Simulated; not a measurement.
# BH4 (doublet): one geometry, many settings at distance B1–H4 along a hydrogen transfer = 1.558 Å

What do other methods and options give for BH4 (doublet) at this geometry, and how long do they take?

Program: an electronic-structure code, Gaussian basis. Level of theory: the settings change from run to run. These are calculated values, not measurements.

4 further runs of the same task are left out: 4 that didn't finish.

## Step 1: The system

The geometry derives from fragments relaxed apart (PBE0/def2-TZVP) and kept rigid, so it is no stationary point. A hydrogen atom is moved between rigid fragments.

5 atoms, charge 0, spin multiplicity 2.

Atoms are counted from 1 here; the program's logs count them from 0.

Bond lengths: B1–H2 1.193 Å, B1–H3 1.193 Å. Angles: H2–B1–H3 120.0°.

## Step 2: NEVPT4(SD)(3,4)/6-31G*

Contents of in.yaml:

```yaml
crystal:
  periodic: [false, false, false]
  atoms:
    - {symbol: B, position_ang: [-0.191061, 0.000000, 0.000000]}
    - {symbol: H, position_ang: [-0.787794, 1.033571, 0.000000]}
    - {symbol: H, position_ang: [-0.787794, -1.033571, 0.000000]}
    - {symbol: H, position_ang: [1.366939, 0.000000, 0.000000]}
    - {symbol: H, position_ang: [2.257939, 0.000000, 0.000000]}
basis:
  gaussian: {orbitals: "6-31G*"}
magnetization: {spin_polarized: false, initial_magnetization: 1}
correlation: {method: fic_nevpt4_sd, electrons: all, active_space: {window: {electrons: 3, orbitals: 4}}}
scf: {lower_state_search: full}
```

Started as:

```sh
dft run in.yaml --threads 1 --pin off --events-out ev --progress --plain --max-ram 2393MiB
```

The program printed:

```text
Functional definition: HF
  name "HF"
  cite "Fock, Z. Phys. 61, 126 (1930) doi:10.1007/BF01340294"
  parent pbe
  exchange = exact_x
  correlation = 0
267 factors; integrals over basis functions are off by at most 9.5e-4 eV
mean field evaluation 1: about -729.7303 eV, gradient 9.5e0 eV
mean field evaluation 2: about -729.7304 eV, gradient 9.5e0 eV
mean field evaluation 4: about -730.3487 eV, gradient 7.1e-1 eV
mean field evaluation 8: about -730.3526 eV, gradient 1.4e-3 eV
mean field evaluation 16: about -730.3493 eV, gradient 5.8e-1 eV
mean field evaluation 32: about -730.3526 eV, gradient 1.3e-6 eV
mean field -730.35259306 eV, -26.8399627441 hartree, gradient 7.9e-6 eV, S^2 0.750000; 5 other end points of the search recorded, 0 dependent functions left out
reference -730.35259306 eV, -26.8399627441 hartree; 5, 4 occupied and 18, 19 virtual orbitals, 267 factors
state -731.19145996 eV, -26.8707905341 hartree
state -731.19145996 eV, -26.8707905341 hartree; corrected -733.43615713 eV, -26.9532816338 hartree
Total energy: -733.43615713 eV, -26.9532816338 hartree
```

Run time: 0.45 s. Hardware: 1 thread of Intel Xeon Platinum 8488C, shared host.

From the report: 24 determinants; active occupations 1.97, 1.00, 0.03, 0.00.

## Step 3: MP2 on ROHF/6-31G

Changes to in.yaml since step 2:

```diff
@@ -9,5 +9,6 @@
 basis:
-  gaussian: {orbitals: "6-31G*"}
+  gaussian: {orbitals: 6-31G}
 magnetization: {spin_polarized: false, initial_magnetization: 1}
-correlation: {method: fic_nevpt4_sd, electrons: all, active_space: {window: {electrons: 3, orbitals: 4}}}
+correlation: {method: mp2, electrons: outside_noble_gas}
+accuracy: high
 scf: {lower_state_search: full}
```

The command is unchanged.

The program printed:

```text
Functional definition: HF
  name "HF"
  cite "Fock, Z. Phys. 61, 126 (1930) doi:10.1007/BF01340294"
  parent pbe
  exchange = exact_x
  correlation = 0
406 factors; integrals over basis functions are off by at most 3.3e-9 eV
mean field evaluation 1: about -729.4787 eV, gradient 8.9e0 eV
mean field evaluation 2: about -729.4746 eV, gradient 8.8e0 eV
mean field evaluation 4: about -730.0516 eV, gradient 6.5e-1 eV
mean field evaluation 8: about -730.0550 eV, gradient 5.1e-4 eV
mean field evaluation 16: about -730.0502 eV, gradient 5.9e-1 eV
mean field evaluation 32: about -730.0550 eV, gradient 5.0e-6 eV
mean field -730.05502479 eV, -26.8290273121 hartree, gradient 1.8e-8 eV, S^2 0.750000; 5 other end points of the search recorded, 0 dependent functions left out
mean field evaluation 64: about -729.4894 eV, gradient 7.6e0 eV
1 core orbitals not correlated: weight in the atoms' cores, before any rotation towards them, 1.000 or more for the frozen orbitals, at most 0.000 for the correlated occupied ones
reference -730.05502479 eV, -26.8290273121 hartree; 4, 3 occupied and 12, 13 virtual orbitals, 406 factors
second order -1.70637081 eV of doubles, -0.10294511 eV of singles
Total energy: -731.86434071 eV, -26.8955184458 hartree
```

It took 0.21 s on 1 thread of Intel Xeon Platinum 8488C, shared host.

## Step 4: NEVPT2(3,5)/def2-SVP

Changes to in.yaml since step 3:

```diff
@@ -9,6 +9,4 @@
 basis:
-  gaussian: {orbitals: 6-31G}
+  gaussian: {orbitals: def2-SVP}
 magnetization: {spin_polarized: false, initial_magnetization: 1}
-correlation: {method: mp2, electrons: outside_noble_gas}
-accuracy: high
-scf: {lower_state_search: full}
+correlation: {method: sc_nevpt2, electrons: all, active_space: {window: {electrons: 3, orbitals: 5}, states: [{multiplicity: 2, weights: [0.5, 1, 0.5]}, {multiplicity: 4, weights: [1]}]}}
```

The command is unchanged.

The program printed:

```text
Functional definition: HF
  name "HF"
  cite "Fock, Z. Phys. 61, 126 (1930) doi:10.1007/BF01340294"
  parent pbe
  exchange = exact_x
  correlation = 0
587 factors; integrals over basis functions are off by at most 1.8e-7 eV
mean field evaluation 1: about -729.2828 eV, gradient 9.3e0 eV
mean field evaluation 2: about -729.2831 eV, gradient 9.3e0 eV
mean field evaluation 4: about -729.9036 eV, gradient 5.9e-1 eV
mean field evaluation 8: about -729.9067 eV, gradient 1.4e-3 eV
mean field evaluation 16: about -729.9040 eV, gradient 7.1e-1 eV
mean field -729.90668882 eV, -26.8235760655 hartree, gradient 2.7e-6 eV, S^2 0.750000; 4 other end points of the search recorded, 0 dependent functions left out
reference -729.90668882 eV, -26.8235760655 hartree; 5, 4 occupied and 29, 30 virtual orbitals, 587 factors
state -730.23305429 eV, -26.8355697756 hartree
state -729.04105528 eV, -26.7917646197 hartree
state -723.40408601 eV, -26.5846098198 hartree
state -730.23305429 eV, -26.8355697756 hartree; corrected -732.94055338 eV, -26.9350685317 hartree
state -729.04105528 eV, -26.7917646197 hartree; corrected -731.85009791 eV, -26.8949950323 hartree
state -723.40408601 eV, -26.5846098198 hartree; corrected -726.52923652 eV, -26.6994569828 hartree
state -724.80674180 eV, -26.6361564694 hartree
state -724.80674180 eV, -26.6361564694 hartree; corrected -727.63469237 eV, -26.7400817360 hartree
Total energy: -729.73989507 eV, -26.8174465085 hartree
```

It took 1.2 s on 1 thread of Intel Xeon Platinum 8488C, shared host.

From the report: 28 determinants; active occupations (of the averaged states) 1.48, 0.83, 0.67, 0.01, 0.00.

## Step 5: NEVPT4(SD)(3,7)/6-31G

Changes to in.yaml since step 4:

```diff
@@ -9,4 +9,4 @@
 basis:
-  gaussian: {orbitals: def2-SVP}
+  gaussian: {orbitals: 6-31G}
 magnetization: {spin_polarized: false, initial_magnetization: 1}
-correlation: {method: sc_nevpt2, electrons: all, active_space: {window: {electrons: 3, orbitals: 5}, states: [{multiplicity: 2, weights: [0.5, 1, 0.5]}, {multiplicity: 4, weights: [1]}]}}
+correlation: {method: fic_nevpt4_sd, electrons: outside_noble_gas, active_space: {window: {electrons: 3, orbitals: 7}, states: [{multiplicity: 2, weights: [1, 1, 0.5, 1]}]}}
```

The command is unchanged.

The program printed:

```text
Functional definition: HF
  name "HF"
  cite "Fock, Z. Phys. 61, 126 (1930) doi:10.1007/BF01340294"
  parent pbe
  exchange = exact_x
  correlation = 0
386 factors; integrals over basis functions are off by at most 1.4e-7 eV
mean field evaluation 1: about -729.4787 eV, gradient 8.9e0 eV
mean field evaluation 2: about -729.4746 eV, gradient 8.8e0 eV
mean field evaluation 4: about -730.0516 eV, gradient 6.5e-1 eV
mean field evaluation 8: about -730.0550 eV, gradient 5.1e-4 eV
mean field evaluation 16: about -729.9403 eV, gradient 1.2e0 eV
mean field -730.05502479 eV, -26.8290273119 hartree, gradient 1.6e-6 eV, S^2 0.750000; 2 other end points of the search recorded, 0 dependent functions left out
reference -730.05502479 eV, -26.8290273119 hartree; 5, 4 occupied and 12, 13 virtual orbitals, 386 factors
state -730.48445518 eV, -26.8448085878 hartree
state -729.16343412 eV, -26.7962619590 hartree
state -723.53372782 eV, -26.5893740687 hartree
state -723.19427338 eV, -26.5768993481 hartree
state -730.48445518 eV, -26.8448085878 hartree; corrected -732.43677868 eV, -26.9165551532 hartree
state -729.16343412 eV, -26.7962619590 hartree; corrected -731.40730557 eV, -26.8787227139 hartree
state -723.53372782 eV, -26.5893740687 hartree; corrected -726.36797005 eV, -26.6935305493 hartree
state -723.19427338 eV, -26.5768993481 hartree; corrected -725.34356555 eV, -26.6558843783 hartree
Total energy: -729.24903852 eV, -26.7994078629 hartree
```

It took 2.8 s on 1 thread of Intel Xeon Platinum 8488C, shared host.

From the report: 96 determinants; active occupations (of the averaged states) 1.55, 0.90, 0.52, 0.02, 0.00, 0.00, 0.00.

## Step 6: CCSD/6-31++G**

Changes to in.yaml since step 5:

```diff
@@ -9,4 +9,5 @@
 basis:
-  gaussian: {orbitals: 6-31G}
+  gaussian: {orbitals: "6-31++G**"}
 magnetization: {spin_polarized: false, initial_magnetization: 1}
-correlation: {method: fic_nevpt4_sd, electrons: outside_noble_gas, active_space: {window: {electrons: 3, orbitals: 7}, states: [{multiplicity: 2, weights: [1, 1, 0.5, 1]}]}}
+hamiltonian: {xc: {name: r2SCAN}}
+correlation: {method: ccsd, electrons: valence, diis_vectors: 2}
```

The command is unchanged.

The program printed:

```text
Functional definition: r2SCAN
  name "r2SCAN"
  cite "Furness, Kaplan, Ning, Perdew & Sun, J. Phys. Chem. Lett. 11, 8208 (2020) doi:10.1021/acs.jpclett.0c02405"
  cite "Furness, Kaplan, Ning, Perdew & Sun, J. Phys. Chem. Lett. 11, 9248 (2020) doi:10.1021/acs.jpclett.0c03077"
  parent r2scan
  parameter k0 = 0.174
  parameter k1 = 0.065
  parameter a1 = 4.9479
  exchange = r2scan_x(k0 = k0, k1 = k1, a1 = a1)
  correlation = r2scan_c
395 factors; integrals over basis functions are off by at most 1.3e-3 eV
mean field evaluation 1: about -735.6209 eV, gradient 1.4e1 eV
mean field evaluation 2: about -735.6156 eV, gradient 1.4e1 eV
mean field evaluation 4: about -736.4521 eV, gradient 2.5e0 eV
mean field evaluation 8: about -736.4889 eV, gradient 4.2e-2 eV
mean field evaluation 16: about -736.4889 eV, gradient 9.5e-6 eV
mean field evaluation 32: about -736.3690 eV, gradient 1.2e0 eV
mean field -736.48892248 eV, -27.0654686909 hartree, gradient 9.5e-6 eV, S^2 0.750000; 5 other end points of the search recorded, 0 dependent functions left out
1 core orbitals not correlated: weight in the atoms' cores, before any rotation towards them, 1.000 or more for the frozen orbitals, at most 0.000 for the correlated occupied ones
reference -730.45523024 eV, -26.8437345909 hartree; 4, 3 occupied and 38, 39 virtual orbitals, 395 factors
second order -2.91020393 eV of doubles, -0.18750178 eV of singles
cycle   1  -3.54960226 eV  change   -4.5e-1 eV  update   4.6e-2
cycle   2  -3.71107052 eV  change   -1.6e-1 eV  update   1.6e-2
cycle   3  -3.71919021 eV  change   -8.1e-3 eV  update   3.8e-3
cycle   4  -3.71994171 eV  change   -7.5e-4 eV  update   1.4e-3
cycle   5  -3.71969337 eV  change    2.5e-4 eV  update   4.8e-4
cycle   6  -3.71965224 eV  change    4.1e-5 eV  update   1.6e-4
cycle   7  -3.71955408 eV  change    9.8e-5 eV  update   5.9e-5
cycle   8  -3.71952298 eV  change    3.1e-5 eV  update   2.3e-5
cycle   9  -3.71950409 eV  change    1.9e-5 eV  update   1.1e-5
cycle  10  -3.71949983 eV  change    4.3e-6 eV  update   4.6e-6
Total energy: -734.17473007 eV, -26.9804236885 hartree
```

It took 2.7 s on 1 thread of Intel Xeon Platinum 8488C, shared host.

From the report: correlation -3.7195 eV; T1 0.021; largest double amplitude 0.04. The orbitals are Kohn-Sham ones, so correlation energy and T1 don't compare with those on Hartree-Fock orbitals.

(Part 1 of 2 ends here.)
